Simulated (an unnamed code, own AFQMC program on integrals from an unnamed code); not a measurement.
# AlNH2 (singlet): AFQMC on the coupled-cluster ladder at distance Al1–N2 = 2.235 Å, cc-pVDZ, part 2 of 3

unnamed code, Gaussian basis, and an in-house AFQMC program on its integrals; all values are calculated; cc-pVDZ, frozen cores. Earlier steps stand in the parts before.

### Step 11. Phaseless AFQMC, single-determinant trial on RHF

It reads the integrals that the CCSD(T) run on this determinant wrote.

Run with:

```
$ afqmc ham --method phaseless --trial hf --walkers 140 --populations 1 --least-time 40 --time-step 0.005 --steps-per-block 20 --equilibration-blocks 112 --max-blocks 600 --target-error 0.00114 --factor-cut 1e-05 --seed 618 --taylor-order 6
```

The program printed:

```text
orbitals 36  electrons 5 5  factors 258 of 402
reference energy -297.34355307 Eh
CCSD correlation -0.22826434 Eh in 19 cycles, weight of the determinant in the CISD state 0.8407
energy of the start -297.343553 Eh
 block  time / (1/Eh)  mean weight  energy / Eh
     1     0.100  0.9997  -297.387221
     2     0.200  1.0011  -297.425060
     3     0.300  1.0023  -297.451402
     4     0.400  1.0009  -297.465112
     5     0.500  1.0018  -297.487389
     6     0.600  1.0020  -297.503698
     7     0.700  1.0006  -297.517035
     8     0.800  1.0021  -297.521438
     9     0.900  0.9998  -297.540784
    10     1.000  0.9989  -297.548335
    18     1.800  1.0009  -297.558856
    35     3.500  1.0018  -297.555128
    52     5.200  1.0006  -297.591378
    69     6.900  0.9991  -297.599322
    86     8.600  1.0003  -297.591886
   103    10.300  1.0004  -297.567960
   120    12.000  1.0017  -297.613616
   137    13.700  1.0004  -297.591667
   154    15.400  1.0017  -297.575898
   171    17.100  1.0001  -297.625508
   188    18.800  1.0003  -297.586527
   205    20.500  0.9975  -297.597293
   222    22.200  1.0000  -297.574923
   239    23.900  0.9982  -297.573992
   256    25.600  1.0003  -297.567506
   273    27.300  0.9999  -297.618862
   290    29.000  1.0007  -297.571310
   307    30.700  0.9976  -297.604828
   324    32.400  1.0012  -297.557286
   341    34.100  0.9997  -297.600464
   358    35.800  0.9989  -297.598475
   375    37.500  0.9996  -297.575732
   392    39.200  1.0015  -297.558930
   409    40.900  0.9995  -297.586909
   426    42.600  0.9999  -297.603636
   443    44.300  1.0020  -297.615316
   460    46.000  1.0007  -297.587479
   477    47.700  0.9998  -297.599474
   494    49.400  0.9996  -297.584468
   511    51.100  1.0007  -297.579191
   528    52.800  1.0024  -297.556563
   545    54.500  1.0009  -297.604521
   562    56.200  1.0003  -297.580476
   579    57.900  1.0002  -297.562084
   596    59.600  0.9999  -297.583812
   613    61.300  1.0001  -297.585917
   630    63.000  1.0006  -297.596910
   647    64.700  0.9997  -297.591202
   664    66.400  0.9996  -297.599801
   681    68.100  1.0005  -297.581369
   698    69.800  1.0000  -297.584965
blocks merged  error / Eh  count
     1  0.000971  600
     2  0.001257  300
     4  0.001609  150
     8  0.002074  75
    16  0.002572  37
    32  0.002922  18
    64  0.003105  9
energy -297.592594 +/- 0.002922 Eh
```

Hardware: 1 thread of Arm Neoverse V2, shared host.

Energy -8097.9070 ± 0.0795 eV. Caveats: constraint bias not in the error; error above the target.

### Step 12. Free-projection AFQMC, CISD trial on RHF

It reads the integrals that the CCSD(T) run on this determinant wrote.

Run with:

```
$ afqmc ham --method free --trial cisd --walkers 70 --time-step 0.03 --max-blocks 80 --target-error 0.00038 --factor-cut 1e-05 --seed 1237 --times 0,0.21,0.42,0.81,1.2,1.8,2.4,3 --taylor-order 8
```

The program printed:

```text
orbitals 36  electrons 5 5  factors 258 of 402
reference energy -297.34355307 Eh
CCSD correlation -0.22826434 Eh in 19 cycles, weight of the determinant in the CISD state 0.8407
repeat  energy at the last time / Eh  error
    10  -297.581880  0.001474
    20  -297.582070  0.001378
    30  -297.581500  0.001160
    40  -297.581497  0.000943
    50  -297.581686  0.000973
    60  -297.582270  0.000905
    70  -297.582044  0.000838
    80  -297.581880  0.000757
time / (1/Eh)  energy / Eh  error  mean overlap
  0.00  -297.571273  0.000256  1.1841
  0.21  -297.575552  0.000270  1.1765
  0.42  -297.577614  0.000316  1.1747
  0.81  -297.579244  0.000291  1.1867
  1.20  -297.579435  0.000336  1.2133
  1.80  -297.580750  0.000459  1.2064
  2.40  -297.581752  0.000643  1.2244
  3.00  -297.581880  0.000757  1.2330
energy -297.581880 +/- 0.000757 Eh
```

Energy -8097.6155 ± 0.0206 eV. Caveats: remainder of the start not in the error; error above the target.

### Step 13. Phaseless AFQMC, first-order trial on RHF (settings varied)

It reads the integrals that the CCSD(T) run on this determinant wrote.

Run with:

```
$ afqmc ham --method phaseless --trial mp1 --walkers 10 --populations 1 --least-time 40 --time-step 0.05 --steps-per-block 10 --equilibration-blocks 15 --max-blocks 200 --target-error 0.00076 --factor-cut 1e-05 --seed 664 --taylor-order 1
```

The program printed:

```text
orbitals 36  electrons 5 5  factors 258 of 402
reference energy -297.34355307 Eh
CCSD correlation -0.22826434 Eh in 19 cycles, weight of the determinant in the CISD state 0.8407
energy of the start -297.527698 Eh
 block  time / (1/Eh)  mean weight  energy / Eh
     1     0.500  3.4970  -297.541587
     2     1.000  3.0533  -297.549833
     3     1.500  2.5505  -297.550418
     4     2.000  2.4290  -297.562071
     5     2.500  1.8438  -297.551362
     6     3.000  1.7973  -297.553723
     7     3.500  1.5675  -297.553575
     8     4.000  1.4182  -297.551586
     9     4.500  1.4841  -297.543305
    10     5.000  1.4114  -297.542081
    11     5.500  1.1839  -297.537557
    16     8.000  0.9292  -297.565146
    21    10.500  1.0945  -297.543007
    26    13.000  0.9546  -297.564746
    31    15.500  0.9479  -297.552725
    36    18.000  0.9474  -297.574939
    41    20.500  1.1556  -297.550098
    46    23.000  0.8170  -297.574399
    51    25.500  0.8561  -297.709878
    56    28.000  0.8699  -297.564227
    61    30.500  1.0136  -297.581825
    66    33.000  1.0267  -297.560539
    71    35.500  1.1109  -297.554192
    76    38.000  1.0706  -297.553528
    81    40.500  1.0454  -297.567519
    86    43.000  1.1221  -297.565556
    91    45.500  0.9589  -297.594921
    96    48.000  1.0448  -297.563137
   101    50.500  1.0601  -297.545098
   106    53.000  1.0877  -297.541362
   111    55.500  0.9434  -297.542897
   116    58.000  0.8959  -297.545006
   121    60.500  0.9692  -297.561390
   126    63.000  1.0692  -297.553409
   131    65.500  0.9902  -297.558271
   136    68.000  0.9587  -297.556888
   141    70.500  1.0160  -297.601132
   146    73.000  0.8971  -297.547182
   151    75.500  1.1616  -297.563061
   156    78.000  1.2084  -297.566719
   161    80.500  0.8814  -297.587964
   166    83.000  0.9578  -297.565254
   171    85.500  0.9459  -297.557734
   176    88.000  1.0477  -297.579359
   181    90.500  1.0440  -297.564983
   186    93.000  0.9054  -297.589216
   191    95.500  0.9016  -297.609338
   196    98.000  0.9215  -297.579253
   201   100.500  1.0662  -297.565431
   206   103.000  0.9980  -297.623229
   211   105.500  0.9104  -297.595936
blocks merged  error / Eh  count
     1  0.001855  200
     2  0.002278  100
     4  0.002773  50
     8  0.003545  25
    16  0.003952  12
energy -297.566310 +/- 0.003545 Eh
```

Energy -8097.1918 ± 0.0965 eV. The run doesn't count as converged. Caveats: constraint bias not in the error; error not settled; error above the target.

### Step 14. UHF

File in.yaml:

```yaml
crystal:
  periodic: [false, false, false]
  atoms:
    - {symbol: Al, position_ang: [0.000000, 0.000000, 0.697257]}
    - {symbol: N, position_ang: [0.000000, 0.000000, -1.537743]}
    - {symbol: H, position_ang: [0.000000, 1.442863, 1.352074]}
    - {symbol: H, position_ang: [0.000000, -1.442863, 1.352074]}
basis:
  gaussian: {orbitals: cc-pVDZ}
magnetization: {spin_polarized: true, initial_magnetization: 0}
hamiltonian: {xc: hf}
output: {orbitals: {seedname: orbitals}}
```

Run with:

```
$ dft run in.yaml --threads 1 --pin off --events-out ev --progress --plain --max-ram 1382MiB
```

The program printed, cut to the lines that bear on the results:

```text
Functional definition: HF
  name "HF"
  cite "Fock, Z. Phys. 61, 126 (1930) doi:10.1007/BF01340294"
  parent pbe
[...]
402 factors; integrals over basis functions are off by at most 9.2e-4 eV
[...]
mean field -8092.88610463 eV, -297.4080787899 hartree, gradient 5.1e-6 eV, S^2 1.005698; 7 other end points of the search recorded, 0 dependent functions left out
reference -8092.88610463 eV, -297.4080787899 hartree; 11, 11 occupied and 31, 31 virtual orbitals, 402 factors
Total energy: -8092.88610463 eV, -297.4080787899 hartree
```

It took 0.75 s on 1 thread of Arm Neoverse V2, shared host.

From the report: ⟨S²⟩ of the determinant 1.006 (pure singlet: 0.00). The determinant is far from a pure spin state, so its energy mixes those of several spin states (harmless only where they are near-degenerate, as at dissociation).

### Step 15. CCSD(T) on UHF

Changes to in.yaml since step 14:

```diff
@@ -10,3 +10,2 @@
 magnetization: {spin_polarized: true, initial_magnetization: 0}
-hamiltonian: {xc: hf}
-output: {orbitals: {seedname: orbitals}}
+correlation: {method: ccsd_t, electrons: outside_noble_gas, hamiltonian_folder: ham}
```

Same command.

The program printed, cut to the lines that bear on the results:

```text
Functional definition: HF
  name "HF"
  cite "Fock, Z. Phys. 61, 126 (1930) doi:10.1007/BF01340294"
  parent pbe
[...]
402 factors; integrals over basis functions are off by at most 9.2e-4 eV
[...]
mean field -8092.88610463 eV, -297.4080787899 hartree, gradient 2.5e-9 eV, S^2 1.005698; 23 other end points of the search recorded, 0 dependent functions left out
determinant -8092.88610463 eV, -297.4080787899 hartree, with singles and doubles -8098.49358544 eV, -297.6141499088 hartree
[...]
second order -4.46298494 eV of doubles, -0.00000000 eV of singles
cycle   1  -5.71006924 eV  change   -1.2e-6 eV  update   4.1e-6
[...]
cycle   5  -5.71005565 eV  change    3.4e-6 eV  update   9.8e-7
perturbative correction -0.30060334 eV, -0.0110469689 hartree
WARN: the results are in doubt because among natural orbitals full CI differs from the method by +1.657 eV
Total energy: -8098.89676361 eV, -297.6289664333 hartree
In doubt: among natural orbitals full CI differs from the method by +1.657 eV
```

It took 7 s on 1 thread of Arm Neoverse V2, shared host.

From the report: ⟨S²⟩ of the determinant 1.006 (pure singlet: 0.00); correlation -6.0107 eV; T1 0.018; largest double amplitude 0.13. The determinant is far from a pure spin state, so its energy mixes those of several spin states (harmless only where they are near-degenerate, as at dissociation). Mind the lines of doubt at the end of the log.

This run also writes the integrals to the folder ham.

### Step 16. CCSDT(Q) on UHF

Changes to in.yaml since step 15:

```diff
@@ -10,2 +10,2 @@
 magnetization: {spin_polarized: true, initial_magnetization: 0}
-correlation: {method: ccsd_t, electrons: outside_noble_gas, hamiltonian_folder: ham}
+correlation: {method: ccsdt_q, electrons: outside_noble_gas}
```

Same command.

The program printed, cut to the lines that bear on the results:

```text
Functional definition: HF
  name "HF"
  cite "Fock, Z. Phys. 61, 126 (1930) doi:10.1007/BF01340294"
  parent pbe
[...]
769 factors; integrals over basis functions are off by at most 1.6e-7 eV
[...]
mean field -8092.88615799 eV, -297.4080807508 hartree, gradient 2.0e-9 eV, S^2 1.005698; 23 other end points of the search recorded, 0 dependent functions left out
determinant -8092.88615799 eV, -297.4080807508 hartree, with singles and doubles -8098.49363393 eV, -297.6141516909 hartree
[...]
second order -4.46302358 eV of doubles, -0.00000000 eV of singles
cycle   1  -5.15880977 eV  change   -7.0e-1 eV  update   8.1e-2
[...]
cycle   2  -6.39701493 eV  change    1.4e-8 eV  update   1.0e-7
perturbative correction -0.06344282 eV, -0.0023314808 hartree
WARN: the results are in doubt because among natural orbitals full CI differs from the method by +1.832 eV
Total energy: -8099.34661574 eV, -297.6454981942 hartree
In doubt: among natural orbitals full CI differs from the method by +1.832 eV
```

Run time: 35 s. Hardware: 1 thread of Arm Neoverse V2, shared host; peak memory 0.32 GiB.

From the report: ⟨S²⟩ of the determinant 1.006 (pure singlet: 0.00); correlation -6.4605 eV; T1 0.021; largest double amplitude 0.37. The determinant is far from a pure spin state, so its energy mixes those of several spin states (harmless only where they are near-degenerate, as at dissociation). Mind the lines of doubt at the end of the log.

### Step 17. Phaseless AFQMC, CISD trial on UHF

It reads the integrals that the CCSD(T) run on this determinant wrote.

Run with:

```
$ afqmc ham --method phaseless --trial cisd --walkers 70 --populations 1 --least-time 40 --time-step 0.005 --steps-per-block 50 --equilibration-blocks 28 --max-blocks 300 --target-error 0.00038 --factor-cut 1e-05 --start spin_pure --seed 9577 --release-times 0.24,0.51,0.99,1.62,2.4 --release-step 0.03 --release-every 4 --taylor-order 6
```

The program printed:

```text
orbitals 36  electrons 5 5  factors 258 of 402
reference energy -297.40807879 Eh
CCSD correlation -0.20984054 Eh in 22 cycles, weight of the determinant in the CISD state 0.8149
energy of the start -297.661419 Eh
 block  time / (1/Eh)  mean weight  energy / Eh
     1     0.250  0.9983  -297.619051
     2     0.500  1.0000  -297.611101
     3     0.750  0.9978  -297.600322
     4     1.000  0.9984  -297.596905
     5     1.250  1.0006  -297.595820
     6     1.500  1.0005  -297.594488
     7     1.750  1.0007  -297.588168
     8     2.000  0.9999  -297.588667
     9     2.250  0.9998  -297.589266
    10     2.500  1.0008  -297.589240
    17     4.250  1.0024  -297.588301
    25     6.250  1.0012  -297.587043
    33     8.250  0.9992  -297.589504
    41    10.250  0.9994  -297.588259
    49    12.250  1.0013  -297.600343
    57    14.250  1.0011  -297.582750
    65    16.250  1.0009  -297.591434
    73    18.250  1.0002  -297.579558
    81    20.250  0.9991  -297.586801
    89    22.250  1.0020  -297.589075
    97    24.250  1.0021  -297.591099
   105    26.250  0.9975  -297.584363
   113    28.250  1.0013  -297.590980
   121    30.250  0.9987  -297.584285
   129    32.250  1.0010  -297.586203
   137    34.250  1.0011  -297.576570
   145    36.250  1.0000  -297.589653
   153    38.250  1.0001  -297.588833
   161    40.250  1.0021  -297.588114
   169    42.250  1.0025  -297.592937
   177    44.250  1.0004  -297.589341
   185    46.250  1.0012  -297.586302
   193    48.250  0.9985  -297.585277
   201    50.250  0.9985  -297.581959
   209    52.250  1.0008  -297.595213
   217    54.250  0.9988  -297.589473
   225    56.250  1.0006  -297.585597
   233    58.250  1.0004  -297.586770
   241    60.250  0.9993  -297.587065
   249    62.250  0.9991  -297.593237
   257    64.250  1.0015  -297.579633
   265    66.250  0.9999  -297.594529
   273    68.250  1.0008  -297.591808
   281    70.250  0.9998  -297.586893
   289    72.250  0.9986  -297.583801
   297    74.250  1.0009  -297.585662
   305    76.250  1.0016  -297.582339
   313    78.250  0.9982  -297.590763
   321    80.250  1.0025  -297.585878
blocks merged  error / Eh  count
     1  0.000324  300
     2  0.000377  150
     4  0.000435  75
     8  0.000470  37
    16  0.000533  18
    32  0.000511  9
released: time / (1/Eh)  energy / Eh  error  mean overlap
  0.24  -297.586390  0.000666  1.0003
  0.51  -297.586421  0.000924  0.9951
  0.99  -297.584417  0.001367  1.0020
  1.62  -297.584679  0.001712  0.9744
  2.40  -297.587743  0.001444  0.9682
energy -297.586184 +/- 0.000533 Eh
```

Energy -8097.7326 ± 0.0145 eV. Caveats: constraint bias not in the error; large difference.

(Part 2 of 3 ends here.)
